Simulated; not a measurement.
# NH₃+ (doublet): one geometry, many settings at scale of all distances = 1.296, part 2 of 2

Gaussian basis; the settings change from run to run. Earlier steps stand in the parts before.

### Step 7. CISDT/6-31G

File in.yaml:

```yaml
crystal:
  periodic: [false, false, false]
  atoms:
    - {symbol: N, position_ang: [0.000000, 0.000000, 0.000000]}
    - {symbol: H, position_ang: [1.327131, 0.017827, -0.000091]}
    - {symbol: H, position_ang: [-0.679004, 1.140410, -0.003580]}
    - {symbol: H, position_ang: [-0.648127, -1.158237, 0.003670]}
basis:
  gaussian: {orbitals: 6-31G}
total_charge: 1
magnetization: {spin_polarized: false, initial_magnetization: 1}
correlation: {active_space: {ras: {orbitals: [4, 1, 10], electrons: 9, max_holes: 3, max_particles: 3}, fixed_orbitals: true}}
```

Command:

```console
$ dft run in.yaml --threads 1 --pin off --events-out ev --progress --plain --max-ram 2393MiB
```

The log of the run:

```text
Functional definition: HF
  name "HF"
  cite "Fock, Z. Phys. 61, 126 (1930) doi:10.1007/BF01340294"
  parent pbe
  exchange = exact_x
  correlation = 0
228 factors; integrals over basis functions are off by at most 2.8e-4 eV
mean field evaluation 1: about -1513.7818 eV, gradient 3.1e1 eV
mean field evaluation 2: about -1513.7803 eV, gradient 3.1e1 eV
mean field evaluation 4: about -1516.0429 eV, gradient 1.3e0 eV
mean field evaluation 8: about -1516.0517 eV, gradient 2.2e-4 eV
mean field -1516.05170414 eV, -55.7138725102 hartree, gradient 2.6e-6 eV, S^2 0.750000; 0 other end points of the search recorded, 0 dependent functions left out
reference -1516.05170414 eV, -55.7138725102 hartree; 5, 4 occupied and 10, 11 virtual orbitals, 228 factors
state -1519.66119700 eV, -55.8465189263 hartree
Total energy: -1519.66119700 eV, -55.8465189263 hartree
```

Wall time 1.1 s (1 thread of Intel Xeon Platinum 8488C, shared host).

From the report: 17,330 determinants.

### Step 8. BCCD(T)/6-31G

Edit in.yaml of step 7 so:

```diff
@@ -11,2 +11,4 @@
 magnetization: {spin_polarized: false, initial_magnetization: 1}
-correlation: {active_space: {ras: {orbitals: [4, 1, 10], electrons: 9, max_holes: 3, max_particles: 3}, fixed_orbitals: true}}
+hamiltonian: {xc: {name: PBE}, pseudopotentials: {relativity: scalar}}
+correlation: {method: bccd_t, electrons: all}
+scf: {lower_state_search: off}
```

Same command.

The log of the run:

```text
Functional definition: PBE
  name "PBE"
  cite "Perdew, Burke & Ernzerhof, Phys. Rev. Lett. 77, 3865 (1996) doi:10.1103/PhysRevLett.77.3865"
  parent pbe
  parameter kappa = 0.804
  parameter beta = 0.06672455060314922
  exchange = pbe_x(kappa = kappa, mu = beta*pi^2/3)
  correlation = pbe_c(beta = beta)
these checks for a lower state are left out or cut short: stability, starts, cluster_reference, orbital_swaps, neighbouring_geometries, increment
228 factors; integrals over basis functions are off by at most 2.8e-4 eV
mean field evaluation 1: about -1511.4850 eV, gradient 7.1e1 eV
mean field evaluation 2: about -1511.4739 eV, gradient 7.1e1 eV
mean field evaluation 4: about -1522.0141 eV, gradient 3.0e1 eV
mean field evaluation 8: about -1524.4279 eV, gradient 7.3e-2 eV
mean field -1524.42789563 eV, -56.0216918699 hartree, gradient 7.3e-6 eV, S^2 0.750000; 0 other end points of the search recorded, 0 dependent functions left out
reference -1516.62572338 eV, -55.7349673284 hartree; 5, 4 occupied and 10, 11 virtual orbitals, 228 factors
second order -3.15644358 eV of doubles, -0.18225055 eV of singles
cycle   1  -3.59953043 eV  change   -2.6e-1 eV  update   5.5e-2
cycle   2  -3.83299806 eV  change   -2.3e-1 eV  update   2.9e-2
cycle   3  -3.86051073 eV  change   -2.8e-2 eV  update   1.0e-2
cycle   4  -3.86595548 eV  change   -5.4e-3 eV  update   5.1e-3
cycle   5  -3.86743409 eV  change   -1.5e-3 eV  update   1.9e-3
cycle   6  -3.86864543 eV  change   -1.2e-3 eV  update   8.8e-4
cycle   7  -3.87003133 eV  change   -1.4e-3 eV  update   4.2e-4
cycle   8  -3.87038276 eV  change   -3.5e-4 eV  update   1.2e-4
cycle   9  -3.87048639 eV  change   -1.0e-4 eV  update   3.8e-5
cycle  10  -3.87050802 eV  change   -2.2e-5 eV  update   1.0e-5
cycle  11  -3.87050928 eV  change   -1.3e-6 eV  update   2.4e-6
perturbative correction -0.06084271 eV, -0.0022359282 hartree
Total energy: -1520.55707537 eV, -55.8794418491 hartree
Relativity: scalar
Checks for a lower state left out: stability, starts, cluster_reference, orbital_swaps, neighbouring_geometries, increment
```

Wall time 0.48 s (1 thread of Intel Xeon Platinum 8488C, shared host).

From the report: correlation -3.9314 eV; largest double amplitude 0.08.

### Step 9. CCSDT on ROHF/cc-pVDZ

File in.yaml:

```yaml
crystal:
  periodic: [false, false, false]
  atoms:
    - {symbol: N, position_ang: [0.000000, 0.000000, 0.000000]}
    - {symbol: H, position_ang: [1.327131, 0.017827, -0.000091]}
    - {symbol: H, position_ang: [-0.679004, 1.140410, -0.003580]}
    - {symbol: H, position_ang: [-0.648127, -1.158237, 0.003670]}
basis:
  gaussian: {orbitals: cc-pVDZ}
total_charge: 1
magnetization: {spin_polarized: false, initial_magnetization: 1}
correlation: {method: ccsdt, electrons: outside_noble_gas, diis_vectors: 4}
scf: {lower_state_search: light}
output: {forces: true}
```

Launched as before.

The log of the run:

```text
Functional definition: HF
  name "HF"
  cite "Fock, Z. Phys. 61, 126 (1930) doi:10.1007/BF01340294"
  parent pbe
  exchange = exact_x
  correlation = 0
520 factors; integrals over basis functions are off by at most 2.1e-7 eV
mean field evaluation 1: about -1514.4018 eV, gradient 3.1e1 eV
mean field evaluation 2: about -1514.4016 eV, gradient 3.1e1 eV
mean field evaluation 4: about -1516.8262 eV, gradient 1.6e0 eV
mean field evaluation 8: about -1516.8397 eV, gradient 8.6e-5 eV
mean field evaluation 16: about -1516.8395 eV, gradient 1.5e-1 eV
mean field -1516.83966894 eV, -55.7428296828 hartree, gradient 1.8e-6 eV, S^2 0.750000; 0 other end points of the search recorded, 0 dependent functions left out
1 core orbitals not correlated: weight in the atoms' cores, before any rotation towards them, 1.000 or more for the frozen orbitals, at most 0.000 for the correlated occupied ones
reference -1516.83966894 eV, -55.7428296828 hartree; 4, 3 occupied and 24, 25 virtual orbitals, 520 factors
second order -4.44072715 eV of doubles, -0.09129632 eV of singles
cycle   1  -4.93326153 eV  change   -4.0e-1 eV  update   5.8e-2
cycle   2  -5.27674980 eV  change   -3.4e-1 eV  update   2.8e-2
cycle   3  -5.32426456 eV  change   -4.8e-2 eV  update   1.2e-2
cycle   4  -5.32449657 eV  change   -2.3e-4 eV  update   5.8e-3
cycle   5  -5.32831096 eV  change   -3.8e-3 eV  update   3.1e-3
cycle   6  -5.32976569 eV  change   -1.5e-3 eV  update   1.6e-3
cycle   7  -5.33327373 eV  change   -3.5e-3 eV  update   6.5e-4
cycle   8  -5.33324698 eV  change    2.7e-5 eV  update   2.2e-4
cycle   9  -5.33351070 eV  change   -2.6e-4 eV  update   8.7e-5
cycle  10  -5.33344312 eV  change    6.8e-5 eV  update   2.8e-5
cycle  11  -5.33342400 eV  change    1.9e-5 eV  update   9.7e-6
cycle  12  -5.33342349 eV  change    5.1e-7 eV  update   4.4e-6
cycle  13  -5.33342403 eV  change   -5.4e-7 eV  update   2.3e-6
cycle  14  -5.33342718 eV  change   -3.2e-6 eV  update   1.2e-6
cycle  15  -5.33342824 eV  change   -1.1e-6 eV  update   5.8e-7
cycle  16  -5.33342914 eV  change   -9.0e-7 eV  update   3.1e-7
cycle  17  -5.33342913 eV  change    1.4e-8 eV  update   1.1e-7
the calculation of the forces begins
Total energy: -1522.17309807 eV, -55.9388295881 hartree
Atom 0 at     0.000000     0.000000     0.000000 Å, force     0.000000     0.000000    -0.000000 eV/Å
Atom 1 at     1.327131     0.017827    -0.000091 Å, force    -5.126005    -0.068856     0.000350 eV/Å
Atom 2 at    -0.679004     1.140410    -0.003580 Å, force     2.622634    -4.404801     0.013826 eV/Å
Atom 3 at    -0.648127    -1.158237     0.003670 Å, force     2.503371     4.473657    -0.014177 eV/Å
Dipole moment:    -0.000000     0.000000    -0.000000 e Å
```

Run time: 10 s. Hardware: 1 thread of Intel Xeon Platinum 8488C, shared host; peak memory 0.25 GiB.

From the report: correlation -5.3334 eV; T1 0.022; largest double amplitude 0.07.

### Step 10. CCSDT(Q) on ROHF/6-31G

Edit in.yaml of step 9 so:

```diff
@@ -8,6 +8,7 @@
 basis:
-  gaussian: {orbitals: cc-pVDZ}
+  gaussian: {orbitals: 6-31G}
 total_charge: 1
 magnetization: {spin_polarized: false, initial_magnetization: 1}
-correlation: {method: ccsdt, electrons: outside_noble_gas, diis_vectors: 4}
+correlation: {method: ccsdt_q, electrons: all}
+accuracy: high
 scf: {lower_state_search: light}
```

Launched as before.

The log of the run:

```text
Functional definition: HF
  name "HF"
  cite "Fock, Z. Phys. 61, 126 (1930) doi:10.1007/BF01340294"
  parent pbe
  exchange = exact_x
  correlation = 0
351 factors; integrals over basis functions are off by at most 4.5e-9 eV
mean field evaluation 1: about -1513.7818 eV, gradient 3.1e1 eV
mean field evaluation 2: about -1513.7803 eV, gradient 3.1e1 eV
mean field evaluation 4: about -1516.0429 eV, gradient 1.3e0 eV
mean field evaluation 8: about -1516.0517 eV, gradient 2.2e-4 eV
mean field evaluation 16: about -1516.0534 eV, gradient 1.4e-1 eV
mean field -1516.05171518 eV, -55.7138729163 hartree, gradient 1.1e-8 eV, S^2 0.750000; 0 other end points of the search recorded, 0 dependent functions left out
reference -1516.05171518 eV, -55.7138729163 hartree; 5, 4 occupied and 10, 11 virtual orbitals, 351 factors
second order -3.02278296 eV of doubles, -0.04123441 eV of singles
cycle   1  -3.37751666 eV  change   -3.1e-1 eV  update   6.2e-2
cycle   2  -3.71103815 eV  change   -3.3e-1 eV  update   3.1e-2
cycle   3  -3.75150492 eV  change   -4.0e-2 eV  update   1.1e-2
cycle   4  -3.76071971 eV  change   -9.2e-3 eV  update   6.3e-3
cycle   5  -3.76916990 eV  change   -8.5e-3 eV  update   2.9e-3
cycle   6  -3.77108289 eV  change   -1.9e-3 eV  update   1.3e-3
cycle   7  -3.77150703 eV  change   -4.2e-4 eV  update   4.8e-4
cycle   8  -3.77165908 eV  change   -1.5e-4 eV  update   1.1e-4
cycle   9  -3.77165389 eV  change    5.2e-6 eV  update   3.1e-5
cycle  10  -3.77167242 eV  change   -1.9e-5 eV  update   1.2e-5
cycle  11  -3.77167465 eV  change   -2.2e-6 eV  update   4.8e-6
cycle  12  -3.77167383 eV  change    8.2e-7 eV  update   1.8e-6
cycle  13  -3.77167202 eV  change    1.8e-6 eV  update   8.7e-7
cycle  14  -3.77167180 eV  change    2.2e-7 eV  update   2.8e-7
cycle  15  -3.77167189 eV  change   -9.1e-8 eV  update   9.8e-8
cycle  16  -3.77167189 eV  change   -2.0e-9 eV  update   4.2e-8
cycle  17  -3.77167189 eV  change    4.7e-9 eV  update   2.1e-8
cycle  18  -3.77167187 eV  change    1.9e-8 eV  update   2.3e-8
cycle  19  -3.77167187 eV  change   -1.3e-9 eV  update   1.3e-8
cycle  20  -3.77167188 eV  change   -1.1e-8 eV  update   5.6e-9
cycle  21  -3.77167189 eV  change   -6.5e-9 eV  update   2.4e-9
cycle  22  -3.77167189 eV  change   -1.0e-9 eV  update   1.1e-9
cycle  23  -3.77167189 eV  change  -3.7e-10 eV  update  5.2e-10
perturbative correction -0.01062921 eV, -0.0003906162 hartree
the calculation of the forces begins
mean field evaluation 32: about -1516.0517 eV, gradient 1.1e-8 eV
Total energy: -1519.83401628 eV, -55.8528699178 hartree
Atom 0 at     0.000000     0.000000     0.000000 Å, force     0.000000     0.000000    -0.000000 eV/Å
Atom 1 at     1.327131     0.017827    -0.000091 Å, force    -4.903969    -0.065873     0.000335 eV/Å
Atom 2 at    -0.679004     1.140410    -0.003580 Å, force     2.509033    -4.214005     0.013227 eV/Å
Atom 3 at    -0.648127    -1.158237     0.003670 Å, force     2.394936     4.279878    -0.013562 eV/Å
Dipole moment:    -0.000000    -0.000000     0.000000 e Å
```

It took 9 s on 1 thread of Intel Xeon Platinum 8488C, shared host.

From the report: correlation -3.7823 eV; T1 0.022; largest double amplitude 0.08.

### Step 11. The runs in one table

Where basis and cores are those of an earlier FCI/6-31G run (-1519.8075 eV), and the state is the same kind, the miss against it is given.

| level | correlated | functions | energy (eV) | from FCI (meV) | time |
| --- | --- | --- | --- | --- | --- |
| MP2 on UHF/STO-3G | outside noble gas | 8 | -1500.4229 |  | 0.09 s |
| HF/6-31G |  | 15 | -1516.0517 | 3755.8 | 0.12 s |
| CASCI(5,8)/6-31G |  | 15 | -1517.1973 | 2610.3 | 0.15 s |
| CCSDT on ROHF/STO-3G | all | 8 | -1501.3154 |  | 0.48 s |
| CCSDT(Q) on UHF/6-31G (relativity set) | outside noble gas | 15 | -1520.5524 |  | 4.9 s |
| CISDT/6-31G | all | 15 | -1519.6612 |  | 1.1 s |
| BCCD(T)/6-31G (on PBE orbitals, relativity set) | all | 15 | -1520.5571 |  | 0.48 s |
| CCSDT on ROHF/cc-pVDZ | outside noble gas | 29 | -1522.1731 |  | 10 s |
| CCSDT(Q) on ROHF/6-31G | all | 15 | -1519.8340 |  | 9 s |

### Step 12. Results

What follows sums up all 2 parts.

```
quantity                        value
    runs                            9
quickest    MP2 on UHF/STO-3G, 0.09 s
 slowest  CCSDT on ROHF/cc-pVDZ, 10 s
```

**Reading.** Total energies in different bases, with other cores or another treatment of relativity can't be set against each other. CCSDT on ROHF/cc-pVDZ took 111 times as long as MP2 on UHF/STO-3G; the jobs differ in more than the method. Hartree-Fock, CASSCF and CASCI lack dynamic correlation by design.
